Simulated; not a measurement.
# H₂ClO (doublet): r2SCAN, PBE0, B3LYP over a scan of the distance O1–H3 along a hydrogen transfer, cc-pVDZ, part 2 of 3

Gaussian basis; cc-pVDZ, all electrons in the functionals.

### Step 13. PBE0, 1.048 Å

The input, in.yaml:

```yaml
crystal:
  periodic: [false, false, false]
  atoms:
    - {symbol: O, position_ang: [-0.932423, -0.231644, 0.000000]}
    - {symbol: H, position_ang: [-1.181732, 0.694932, 0.000000]}
    - {symbol: H, position_ang: [0.115577, -0.231644, 0.000000]}
    - {symbol: Cl, position_ang: [1.998577, -0.231644, 0.000000]}
basis:
  gaussian: {orbitals: cc-pVDZ}
magnetization: {spin_polarized: true, initial_magnetization: 1}
hamiltonian: {xc: {name: PBE0}}
output: {forces: true, orbitals: {seedname: orbitals}}
```

The run is started by

```
> dft run in.yaml --threads 1 --pin off --events-out ev --progress --plain --max-ram 2393MiB
```

Standard output:

```text
Functional definition: PBE0
  name "PBE0"
  cite "Adamo & Barone, J. Chem. Phys. 110, 6158 (1999) doi:10.1063/1.478522"
  cite "Perdew, Burke & Ernzerhof, Phys. Rev. Lett. 77, 3865 (1996) doi:10.1103/PhysRevLett.77.3865"
  parent pbe
  parameter a = 0.25
  parameter kappa = 0.804
  parameter beta = 0.06672455060314922
  exchange = (1 - a)*pbe_x(kappa = kappa, mu = beta*pi^2/3) + a*exact_x
  correlation = pbe_c(beta = beta)
410 factors; integrals over basis functions are off by at most 1.6e-3 eV
mean field evaluation 1: about -14590.0283 eV, gradient 3.3e1 eV
mean field evaluation 2: about -14572.6759 eV, gradient 6.8e1 eV
mean field evaluation 4: about -14594.0116 eV, gradient 2.5e0 eV
mean field evaluation 8: about -14594.1071 eV, gradient 7.4e-1 eV
mean field evaluation 16: about -14594.1099 eV, gradient 1.5e-4 eV
mean field evaluation 32: about -14594.0437 eV, gradient 2.7e0 eV
mean field -14594.10988349 eV, -536.3236459752 hartree, gradient 5.9e-7 eV, S^2 0.752417; 2 other end points of the search recorded, 0 dependent functions left out
the calculation of the forces begins
reference -14594.10989842 eV, -536.3236465241 hartree; 14, 13 occupied and 28, 29 virtual orbitals, 410 factors
Total energy: -14594.10989842 eV, -536.3236465241 hartree
Atom 0 at    -0.932423    -0.231644     0.000000 Å, force     2.190311    -0.595456     0.000000 eV/Å
Atom 1 at    -1.181732     0.694932     0.000000 Å, force     0.052099     0.462664     0.000000 eV/Å
Atom 2 at     0.115577    -0.231644     0.000000 Å, force    -2.596526     0.119805    -0.000000 eV/Å
Atom 3 at     1.998577    -0.231644     0.000000 Å, force     0.354116     0.012987    -0.000000 eV/Å
Dipole moment:    -0.027642     0.325010    -0.000000 e Å
```

It took 2.1 s on 1 thread of Arm Neoverse V2, shared host.

From the report: ⟨S²⟩ of the determinant 0.752 (pure doublet: 0.75).

From 0.960 Å: +11.3 kJ/mol.

### Step 14. PBE0, 1.137 Å

The input, in.yaml:

```yaml
crystal:
  periodic: [false, false, false]
  atoms:
    - {symbol: O, position_ang: [-0.954673, -0.231644, 0.000000]}
    - {symbol: H, position_ang: [-1.203982, 0.694932, 0.000000]}
    - {symbol: H, position_ang: [0.182327, -0.231644, 0.000000]}
    - {symbol: Cl, position_ang: [1.976327, -0.231644, 0.000000]}
basis:
  gaussian: {orbitals: cc-pVDZ}
magnetization: {spin_polarized: true, initial_magnetization: 1}
hamiltonian: {xc: {name: PBE0}}
output: {forces: true, orbitals: {seedname: orbitals}}
```

Same command.

Standard output, shortened:

```text
Functional definition: PBE0
  name "PBE0"
  cite "Adamo & Barone, J. Chem. Phys. 110, 6158 (1999) doi:10.1063/1.478522"
  cite "Perdew, Burke & Ernzerhof, Phys. Rev. Lett. 77, 3865 (1996) doi:10.1103/PhysRevLett.77.3865"
  parent pbe
[...]
412 factors; integrals over basis functions are off by at most 1.4e-3 eV
[...]
mean field -14593.84053199 eV, -536.3137474904 hartree, gradient 1.2e-8 eV, S^2 0.759181; 8 other end points of the search recorded, 0 dependent functions left out
[...]
WARN: the results are in doubt because the forces break the atoms' symmetry
[...]
Total energy: -14593.84054673 eV, -536.3137480321 hartree
Atom 0 at    -0.954673    -0.231644     0.000000 Å, force     3.292453    -0.628276     0.285670 eV/Å
Atom 1 at    -1.203982     0.694932     0.000000 Å, force     0.034149     0.625033     0.000000 eV/Å
Atom 2 at     0.182327    -0.231644     0.000000 Å, force    -2.963777    -0.099200    -0.466722 eV/Å
Atom 3 at     1.976327    -0.231644     0.000000 Å, force    -0.362825     0.102442     0.181052 eV/Å
Dipole moment:    -0.116146     0.320663    -0.023843 e Å
In doubt: the forces break the atoms' symmetry
```

It took 5.5 s on 1 thread of Arm Neoverse V2, shared host.

From the report: ⟨S²⟩ of the determinant 0.759 (pure doublet: 0.75). Mind the lines of doubt at the end of the log.

From 0.960 Å: +37.2 kJ/mol.

### Step 15. PBE0, 1.226 Å

The input, in.yaml:

```yaml
crystal:
  periodic: [false, false, false]
  atoms:
    - {symbol: O, position_ang: [-0.976923, -0.231644, 0.000000]}
    - {symbol: H, position_ang: [-1.226232, 0.694932, 0.000000]}
    - {symbol: H, position_ang: [0.249077, -0.231644, 0.000000]}
    - {symbol: Cl, position_ang: [1.954077, -0.231644, 0.000000]}
basis:
  gaussian: {orbitals: cc-pVDZ}
magnetization: {spin_polarized: true, initial_magnetization: 1}
hamiltonian: {xc: {name: PBE0}}
output: {orbitals: {seedname: orbitals}}
```

The command is unchanged.

Standard output, shortened:

```text
Functional definition: PBE0
  name "PBE0"
  cite "Adamo & Barone, J. Chem. Phys. 110, 6158 (1999) doi:10.1063/1.478522"
  cite "Perdew, Burke & Ernzerhof, Phys. Rev. Lett. 77, 3865 (1996) doi:10.1103/PhysRevLett.77.3865"
  parent pbe
[...]
414 factors; integrals over basis functions are off by at most 1.7e-3 eV
[...]
mean field -14593.61191733 eV, -536.3053460565 hartree, gradient 5.2e-6 eV, S^2 0.764600; 8 other end points of the search recorded, 0 dependent functions left out
reference -14593.61193196 eV, -536.3053465939 hartree; 14, 13 occupied and 28, 29 virtual orbitals, 414 factors
Total energy: -14593.61193196 eV, -536.3053465939 hartree
```

Run time: 4.3 s. Hardware: 1 thread of Arm Neoverse V2, shared host.

From the report: ⟨S²⟩ of the determinant 0.765 (pure doublet: 0.75).

From 0.960 Å: +59.3 kJ/mol.

### Step 16. PBE0, 1.315 Å

The input, in.yaml:

```yaml
crystal:
  periodic: [false, false, false]
  atoms:
    - {symbol: O, position_ang: [-0.999173, -0.231644, 0.000000]}
    - {symbol: H, position_ang: [-1.248482, 0.694932, 0.000000]}
    - {symbol: H, position_ang: [0.315827, -0.231644, 0.000000]}
    - {symbol: Cl, position_ang: [1.931827, -0.231644, 0.000000]}
basis:
  gaussian: {orbitals: cc-pVDZ}
magnetization: {spin_polarized: true, initial_magnetization: 1}
hamiltonian: {xc: {name: PBE0}}
output: {forces: true, orbitals: {seedname: orbitals}}
```

The command is unchanged.

Standard output, shortened:

```text
Functional definition: PBE0
  name "PBE0"
  cite "Adamo & Barone, J. Chem. Phys. 110, 6158 (1999) doi:10.1063/1.478522"
  cite "Perdew, Burke & Ernzerhof, Phys. Rev. Lett. 77, 3865 (1996) doi:10.1103/PhysRevLett.77.3865"
  parent pbe
[...]
413 factors; integrals over basis functions are off by at most 1.5e-3 eV
[...]
mean field -14593.51041812 eV, -536.3016160294 hartree, gradient 3.4e-7 eV, S^2 0.762591; 8 other end points of the search recorded, 0 dependent functions left out
[...]
WARN: the results are in doubt because the forces break the atoms' symmetry
[...]
Total energy: -14593.51043263 eV, -536.3016165624 hartree
Atom 0 at    -0.999173    -0.231644     0.000000 Å, force     2.109252    -0.860936     0.258948 eV/Å
Atom 1 at    -1.248482     0.694932     0.000000 Å, force    -0.147997     0.932482     0.000000 eV/Å
Atom 2 at     0.315827    -0.231644     0.000000 Å, force    -0.202828    -0.188766    -0.469663 eV/Å
Atom 3 at     1.931827    -0.231644     0.000000 Å, force    -1.758427     0.117220     0.210716 eV/Å
Dipole moment:    -0.470428     0.334801    -0.026515 e Å
In doubt: the forces break the atoms' symmetry
```

Run time: 4.1 s. Hardware: 1 thread of Arm Neoverse V2, shared host.

From the report: ⟨S²⟩ of the determinant 0.763 (pure doublet: 0.75). The program marks this result as in doubt; its last lines say why.

From 0.960 Å: +69.1 kJ/mol.

The fields below are evaluated on a grid from the run's orbitals.

Frontier orbitals at PBE0/cc-pVDZ (alpha spin), with the share of their density that lies nearest to each atom:

```
orbital  energy (eV)                    lies on
 HOMO-1        -8.97                   Cl4 95 %
   HOMO        -8.93                   Cl4 96 %
   LUMO         0.93  H2 53 %; H3 19 %; O1 18 %
```

ELF in a plane through or near 4 of the atoms.

Values, 10 rows by 14 columns:
```
0.00 0.00 0.00 0.00 0.00 0.00 0.00 0.00 0.00 0.00 0.00 0.00 0.00 0.00
0.00 0.00 0.00 0.00 0.01 0.00 0.00 0.00 0.00 0.00 0.00 0.00 0.00 0.00
0.00 0.00 0.07 0.34 0.37 0.11 0.00 0.06 0.36 0.34 0.04 0.00 0.00 0.00
0.00 0.04 0.34 0.77 0.80 0.37 0.13 0.36 0.85 0.80 0.19 0.00 0.00 0.00
0.00 0.09 0.51 0.87 0.77 0.73 0.78 0.72 0.21 0.74 0.16 0.00 0.00 0.00
0.00 0.09 0.49 0.34 0.82 0.73 0.81 0.49 0.81 0.95 0.51 0.00 0.00 0.00
0.00 0.06 0.40 0.84 0.86 0.75 0.22 0.07 0.76 0.95 0.73 0.01 0.00 0.00
0.00 0.02 0.22 0.72 0.83 0.62 0.08 0.00 0.33 0.74 0.31 0.00 0.00 0.00
0.00 0.00 0.02 0.17 0.27 0.13 0.01 0.00 0.00 0.00 0.00 0.00 0.00 0.00
0.00 0.00 0.00 0.00 0.01 0.00 0.00 0.00 0.00 0.00 0.00 0.00 0.00 0.00
```
The map spans 9.1 Å across and 6.1 Å up, centred on the molecule. Atoms in the plane (x, y in Å): O1 (0.9, 0.4), H2 (1.4, -0.4), H3 (-0.4, 0.2), Cl4 (-1.9, -0.1).

On the surface of density 0.002 e/bohr³ the electrostatic potential runs from -0.80 V near Cl4 to 3.08 V near H2.

The spin density lies nearest to O1 53 %; Cl4 32 %; H3 10 % (both signs).

### Step 17. PBE0, 1.403 Å

The input, in.yaml:

```yaml
crystal:
  periodic: [false, false, false]
  atoms:
    - {symbol: O, position_ang: [-1.021173, -0.231644, 0.000000]}
    - {symbol: H, position_ang: [-1.270482, 0.694932, 0.000000]}
    - {symbol: H, position_ang: [0.381827, -0.231644, 0.000000]}
    - {symbol: Cl, position_ang: [1.909827, -0.231644, 0.000000]}
basis:
  gaussian: {orbitals: cc-pVDZ}
magnetization: {spin_polarized: true, initial_magnetization: 1}
hamiltonian: {xc: {name: PBE0}}
output: {forces: true, orbitals: {seedname: orbitals}}
```

Launched as before.

Standard output:

```text
Functional definition: PBE0
  name "PBE0"
  cite "Adamo & Barone, J. Chem. Phys. 110, 6158 (1999) doi:10.1063/1.478522"
  cite "Perdew, Burke & Ernzerhof, Phys. Rev. Lett. 77, 3865 (1996) doi:10.1103/PhysRevLett.77.3865"
  parent pbe
  parameter a = 0.25
  parameter kappa = 0.804
  parameter beta = 0.06672455060314922
  exchange = (1 - a)*pbe_x(kappa = kappa, mu = beta*pi^2/3) + a*exact_x
  correlation = pbe_c(beta = beta)
410 factors; integrals over basis functions are off by at most 1.5e-3 eV
mean field evaluation 1: about -14585.7460 eV, gradient 3.9e1 eV
mean field evaluation 2: about -14552.5250 eV, gradient 9.0e1 eV
mean field evaluation 4: about -14593.1883 eV, gradient 8.3e0 eV
mean field evaluation 8: about -14593.5572 eV, gradient 5.1e-1 eV
mean field evaluation 16: about -14593.5588 eV, gradient 5.9e-4 eV
mean field evaluation 32: about -14593.5710 eV, gradient 4.6e-3 eV
mean field evaluation 64: about -14593.5128 eV, gradient 3.3e-2 eV
mean field -14593.57101205 eV, -536.3038428153 hartree, gradient 3.2e-6 eV, S^2 0.755012; 10 other end points of the search recorded, 0 dependent functions left out
the calculation of the forces begins
reference -14593.57102643 eV, -536.3038433435 hartree; 14, 13 occupied and 28, 29 virtual orbitals, 410 factors
WARN: the results are in doubt because the forces break the atoms' symmetry
Total energy: -14593.57102643 eV, -536.3038433435 hartree
Atom 0 at    -1.021173    -0.231644     0.000000 Å, force     0.857282    -1.013143     0.211622 eV/Å
Atom 1 at    -1.270482     0.694932     0.000000 Å, force    -0.252622     1.082410     0.000000 eV/Å
Atom 2 at     0.381827    -0.231644     0.000000 Å, force     1.472711    -0.156285    -0.405932 eV/Å
Atom 3 at     1.909827    -0.231644     0.000000 Å, force    -2.077372     0.087018     0.194310 eV/Å
Dipole moment:    -0.688387     0.346821    -0.023336 e Å
In doubt: the forces break the atoms' symmetry
```

It took 4.5 s on 1 thread of Arm Neoverse V2, shared host.

From the report: ⟨S²⟩ of the determinant 0.755 (pure doublet: 0.75). Mind the lines of doubt at the end of the log.

From 0.960 Å: +63.2 kJ/mol.

### Step 18. PBE0, 1.492 Å

The input, in.yaml:

```yaml
crystal:
  periodic: [false, false, false]
  atoms:
    - {symbol: O, position_ang: [-1.043423, -0.231644, 0.000000]}
    - {symbol: H, position_ang: [-1.292732, 0.694932, 0.000000]}
    - {symbol: H, position_ang: [0.448577, -0.231644, 0.000000]}
    - {symbol: Cl, position_ang: [1.887577, -0.231644, 0.000000]}
basis:
  gaussian: {orbitals: cc-pVDZ}
magnetization: {spin_polarized: true, initial_magnetization: 1}
hamiltonian: {xc: {name: PBE0}}
output: {forces: true, orbitals: {seedname: orbitals}}
```

Same command.

Standard output:

```text
Functional definition: PBE0
  name "PBE0"
  cite "Adamo & Barone, J. Chem. Phys. 110, 6158 (1999) doi:10.1063/1.478522"
  cite "Perdew, Burke & Ernzerhof, Phys. Rev. Lett. 77, 3865 (1996) doi:10.1103/PhysRevLett.77.3865"
  parent pbe
  parameter a = 0.25
  parameter kappa = 0.804
  parameter beta = 0.06672455060314922
  exchange = (1 - a)*pbe_x(kappa = kappa, mu = beta*pi^2/3) + a*exact_x
  correlation = pbe_c(beta = beta)
410 factors; integrals over basis functions are off by at most 1.5e-3 eV
mean field evaluation 1: about -14584.5552 eV, gradient 4.0e1 eV
mean field evaluation 2: about -14545.1529 eV, gradient 9.5e1 eV
mean field evaluation 4: about -14593.2153 eV, gradient 9.9e0 eV
mean field evaluation 8: about -14593.7382 eV, gradient 4.4e-1 eV
mean field evaluation 16: about -14593.7393 eV, gradient 2.5e-4 eV
mean field evaluation 32: about -14593.4159 eV, gradient 2.1e0 eV
mean field -14593.73928735 eV, -536.3100268184 hartree, gradient 9.4e-6 eV, S^2 0.752610; 3 other end points of the search recorded, 0 dependent functions left out
the calculation of the forces begins
reference -14593.73930165 eV, -536.3100273440 hartree; 14, 13 occupied and 28, 29 virtual orbitals, 410 factors
Total energy: -14593.73930165 eV, -536.3100273440 hartree
Atom 0 at    -1.043423    -0.231644     0.000000 Å, force    -0.002692    -1.111052     0.000000 eV/Å
Atom 1 at    -1.292732     0.694932     0.000000 Å, force    -0.317371     1.165575    -0.000000 eV/Å
Atom 2 at     0.448577    -0.231644     0.000000 Å, force     1.965996    -0.108636     0.000000 eV/Å
Atom 3 at     1.887577    -0.231644     0.000000 Å, force    -1.645932     0.054113    -0.000000 eV/Å
Dipole moment:    -0.802717     0.353991    -0.000000 e Å
```

Wall time 2 s (1 thread of Arm Neoverse V2, shared host).

From the report: ⟨S²⟩ of the determinant 0.753 (pure doublet: 0.75).

From 0.960 Å: +47.0 kJ/mol.

### Step 19. PBE0, 1.581 Å

The input, in.yaml:

```yaml
crystal:
  periodic: [false, false, false]
  atoms:
    - {symbol: O, position_ang: [-1.065673, -0.231644, 0.000000]}
    - {symbol: H, position_ang: [-1.314982, 0.694932, 0.000000]}
    - {symbol: H, position_ang: [0.515327, -0.231644, 0.000000]}
    - {symbol: Cl, position_ang: [1.865327, -0.231644, 0.000000]}
basis:
  gaussian: {orbitals: cc-pVDZ}
magnetization: {spin_polarized: true, initial_magnetization: 1}
hamiltonian: {xc: {name: PBE0}}
output: {orbitals: {seedname: orbitals}}
```

Same command.

Standard output, shortened:

```text
Functional definition: PBE0
  name "PBE0"
  cite "Adamo & Barone, J. Chem. Phys. 110, 6158 (1999) doi:10.1063/1.478522"
  cite "Perdew, Burke & Ernzerhof, Phys. Rev. Lett. 77, 3865 (1996) doi:10.1103/PhysRevLett.77.3865"
  parent pbe
[...]
412 factors; integrals over basis functions are off by at most 1.5e-3 eV
[...]
mean field -14593.87083503 eV, -536.3148611065 hartree, gradient 4.0e-6 eV, S^2 0.752429; 1 other end points of the search recorded, 0 dependent functions left out
reference -14593.87084944 eV, -536.3148616359 hartree; 14, 13 occupied and 28, 29 virtual orbitals, 412 factors
Total energy: -14593.87084944 eV, -536.3148616359 hartree
```

Wall time 1.5 s (1 thread of Arm Neoverse V2, shared host).

From the report: ⟨S²⟩ of the determinant 0.752 (pure doublet: 0.75).

From 0.960 Å: +34.3 kJ/mol.

### Step 20. B3LYP, 0.892 Å

The input, in.yaml:

```yaml
crystal:
  periodic: [false, false, false]
  atoms:
    - {symbol: O, position_ang: [-0.893423, -0.231644, 0.000000]}
    - {symbol: H, position_ang: [-1.142732, 0.694932, 0.000000]}
    - {symbol: H, position_ang: [-0.001423, -0.231644, 0.000000]}
    - {symbol: Cl, position_ang: [2.037577, -0.231644, 0.000000]}
basis:
  gaussian: {orbitals: cc-pVDZ}
magnetization: {spin_polarized: true, initial_magnetization: 1}
hamiltonian: {xc: {name: B3LYP}}
```

Launched as before.

Standard output, shortened:

```text
Functional definition: B3LYP
  name "B3LYP"
  cite "Stephens, Devlin, Chabalowski & Frisch, J. Phys. Chem. 98, 11623 (1994) doi:10.1021/j100096a001"
  cite "Becke, Phys. Rev. A 38, 3098 (1988) doi:10.1103/PhysRevA.38.3098"
  cite "Lee, Yang & Parr, Phys. Rev. B 37, 785 (1988) doi:10.1103/PhysRevB.37.785"
  cite "Vosko, Wilk & Nusair, Can. J. Phys. 58, 1200 (1980) doi:10.1139/p80-159"
[...]
409 factors; integrals over basis functions are off by at most 1.6e-3 eV
[...]
mean field -14600.87894175 eV, -536.5724042780 hartree, gradient 4.9e-6 eV, S^2 0.751916; 2 other end points of the search recorded, 0 dependent functions left out
reference -14600.87909954 eV, -536.5724100766 hartree; 14, 13 occupied and 28, 29 virtual orbitals, 409 factors
Total energy: -14600.87909954 eV, -536.5724100766 hartree
```

It took 1.8 s on 1 thread of Arm Neoverse V2, shared host.

From the report: ⟨S²⟩ of the determinant 0.752 (pure doublet: 0.75).

### Step 21. B3LYP, 0.960 Å

The input, in.yaml:

```yaml
crystal:
  periodic: [false, false, false]
  atoms:
    - {symbol: O, position_ang: [-0.910305, -0.231644, 0.000000]}
    - {symbol: H, position_ang: [-1.159614, 0.694932, 0.000000]}
    - {symbol: H, position_ang: [0.049224, -0.231644, 0.000000]}
    - {symbol: Cl, position_ang: [2.020695, -0.231644, 0.000000]}
basis:
  gaussian: {orbitals: cc-pVDZ}
magnetization: {spin_polarized: true, initial_magnetization: 1}
hamiltonian: {xc: {name: B3LYP}}
```

The command is unchanged.

Standard output, shortened:

```text
Functional definition: B3LYP
  name "B3LYP"
  cite "Stephens, Devlin, Chabalowski & Frisch, J. Phys. Chem. 98, 11623 (1994) doi:10.1021/j100096a001"
  cite "Becke, Phys. Rev. A 38, 3098 (1988) doi:10.1103/PhysRevA.38.3098"
  cite "Lee, Yang & Parr, Phys. Rev. B 37, 785 (1988) doi:10.1103/PhysRevB.37.785"
  cite "Vosko, Wilk & Nusair, Can. J. Phys. 58, 1200 (1980) doi:10.1139/p80-159"
[...]
410 factors; integrals over basis functions are off by at most 1.4e-3 eV
[...]
mean field -14601.06199108 eV, -536.5791312171 hartree, gradient 1.4e-6 eV, S^2 0.751967; 2 other end points of the search recorded, 0 dependent functions left out
reference -14601.06214854 eV, -536.5791370035 hartree; 14, 13 occupied and 28, 29 virtual orbitals, 410 factors
Total energy: -14601.06214854 eV, -536.5791370035 hartree
```

It took 1.8 s on 1 thread of Arm Neoverse V2, shared host.

From the report: ⟨S²⟩ of the determinant 0.752 (pure doublet: 0.75).

### Step 22. B3LYP, 1.048 Å

The input, in.yaml:

```yaml
crystal:
  periodic: [false, false, false]
  atoms:
    - {symbol: O, position_ang: [-0.932423, -0.231644, 0.000000]}
    - {symbol: H, position_ang: [-1.181732, 0.694932, 0.000000]}
    - {symbol: H, position_ang: [0.115577, -0.231644, 0.000000]}
    - {symbol: Cl, position_ang: [1.998577, -0.231644, 0.000000]}
basis:
  gaussian: {orbitals: cc-pVDZ}
magnetization: {spin_polarized: true, initial_magnetization: 1}
hamiltonian: {xc: {name: B3LYP}}
```

Launched as before.

Standard output, shortened:

```text
Functional definition: B3LYP
  name "B3LYP"
  cite "Stephens, Devlin, Chabalowski & Frisch, J. Phys. Chem. 98, 11623 (1994) doi:10.1021/j100096a001"
  cite "Becke, Phys. Rev. A 38, 3098 (1988) doi:10.1103/PhysRevA.38.3098"
  cite "Lee, Yang & Parr, Phys. Rev. B 37, 785 (1988) doi:10.1103/PhysRevB.37.785"
  cite "Vosko, Wilk & Nusair, Can. J. Phys. 58, 1200 (1980) doi:10.1139/p80-159"
[...]
410 factors; integrals over basis functions are off by at most 1.6e-3 eV
[...]
mean field -14600.97466025 eV, -536.5759218683 hartree, gradient 1.6e-6 eV, S^2 0.752084; 2 other end points of the search recorded, 0 dependent functions left out
reference -14600.97481702 eV, -536.5759276294 hartree; 14, 13 occupied and 28, 29 virtual orbitals, 410 factors
Total energy: -14600.97481702 eV, -536.5759276294 hartree
```

Run time: 1.7 s. Hardware: 1 thread of Arm Neoverse V2, shared host.

From the report: ⟨S²⟩ of the determinant 0.752 (pure doublet: 0.75).

From 0.960 Å: +8.4 kJ/mol.

### Step 23. B3LYP, 1.137 Å

The input, in.yaml:

```yaml
crystal:
  periodic: [false, false, false]
  atoms:
    - {symbol: O, position_ang: [-0.954673, -0.231644, 0.000000]}
    - {symbol: H, position_ang: [-1.203982, 0.694932, 0.000000]}
    - {symbol: H, position_ang: [0.182327, -0.231644, 0.000000]}
    - {symbol: Cl, position_ang: [1.976327, -0.231644, 0.000000]}
basis:
  gaussian: {orbitals: cc-pVDZ}
magnetization: {spin_polarized: true, initial_magnetization: 1}
hamiltonian: {xc: {name: B3LYP}}
```

Launched as before.

Standard output, shortened:

```text
Functional definition: B3LYP
  name "B3LYP"
  cite "Stephens, Devlin, Chabalowski & Frisch, J. Phys. Chem. 98, 11623 (1994) doi:10.1021/j100096a001"
  cite "Becke, Phys. Rev. A 38, 3098 (1988) doi:10.1103/PhysRevA.38.3098"
  cite "Lee, Yang & Parr, Phys. Rev. B 37, 785 (1988) doi:10.1103/PhysRevB.37.785"
  cite "Vosko, Wilk & Nusair, Can. J. Phys. 58, 1200 (1980) doi:10.1139/p80-159"
[...]
412 factors; integrals over basis functions are off by at most 1.4e-3 eV
[...]
mean field -14600.72403127 eV, -536.5667114231 hartree, gradient 6.6e-6 eV, S^2 0.752281; 2 other end points of the search recorded, 0 dependent functions left out
reference -14600.72418667 eV, -536.5667171336 hartree; 14, 13 occupied and 28, 29 virtual orbitals, 412 factors
Total energy: -14600.72418667 eV, -536.5667171336 hartree
```

It took 1.9 s on 1 thread of Arm Neoverse V2, shared host.

From the report: ⟨S²⟩ of the determinant 0.752 (pure doublet: 0.75).

From 0.960 Å: +32.6 kJ/mol.

(Continued in part 3 of 3.)
